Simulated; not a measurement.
Question: AlNi (CsCl type, space group No. 221) is relaxed with DFT-PBEsol with PAW potentials. What lattice parameters of the conventional cell result?

Answer: a = 2.862 Å.

Measured, for comparison: a (Å) 2.882 [static lattice; 0 K; as given in H. Levämäki, M. P. J. Punkkinen, K. Kokko et al., Physical Review B (2014), arXiv:1402.3671] against 2.862. The calculation is for a static lattice.

Space group Pm-3m (CsCl type). Symmetry was held in the PBEsol relaxation. The workflow began spin-polarised and lost its moments.

Potentials: the later of the program's two PAW sets.
